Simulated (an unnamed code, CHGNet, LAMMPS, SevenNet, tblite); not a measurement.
**Elastic constant C12 of rock-salt PbSe: levels of theory against measurement**

Reference value: 19.3 GPa (measured, temperature not stated, no zero-point or thermal correction; as tabulated in Oses et al. (2018), arXiv:1811.08464).

```tsv
level (code)	value (GPa)	cell (Å³/atom)	difference (%)
ionic model fan2014 (rigid ions, LAMMPS)	16.4	28.16	-15.0
GFN2-xTB (tblite)	1.71	28.90	-91
CHGNet-r²SCAN	37.0	29.53	+92
SevenNet-l3i5	17.7	30.08	-8.3
LDA (unnamed code)	11.8	27.57	-39
PBE (unnamed code)	12.4	30.05	-36
PBE+SOC (unnamed code)	12.8	29.87	-34
PBEsol (unnamed code)	11.6	28.42	-40
PBEsol+SOC (unnamed code)	12.9	28.18	-33
r²SCAN (unnamed code)	13.3	29.47	-31
B3LYP (VWN-RPA form) (unnamed code)	14.8	31.15	-23
HSE06 (unnamed code)	13.1	29.38	-32
```

The reference's temperature isn't stated, so close values are not ranked against it. Off by more than 25 %, or 35 % on the side where a correction would as a rule narrow the miss (bounds picked here): CHGNet-r²SCAN (+92 %), GFN2-xTB (-91 %), PBEsol (-40 %), LDA (-39 %), PBE (-36 %), PBE+SOC (-34 %), PBEsol+SOC (-33 %), HSE06 (-32 %), r²SCAN (-31 %).

The reference isn't brought to a static lattice, while the calculations are for one, so the differences are not the levels' errors alone.  Density-functional levels without +SOC have no spin–orbit coupling. GFN2-xTB: the method was fitted mainly to molecules. GFN2-xTB: the run uses a supercell at the zone centre in place of a k mesh. LDA, PBE+SOC: the solid has no gap at this level, which affects its response. Each level is taken at its own relaxed cell. Cutoffs and k meshes differ between the levels. The unnamed code's density-functional and Hartree–Fock values are scalar-relativistic unless marked +SOC, with PAW data made under PBE.

Empirical potentials (ionic model fan2014) are fitted to chosen data: where that held the value shown, agreement is built in, and what lay outside the fit can be far off. Machine-learned potentials (CHGNet-r²SCAN, SevenNet-l3i5) are trained on DFT data: a solid inside that data is no test of them.

Differences are worked out from the printed values.

The unnamed code is an electronic-structure program.
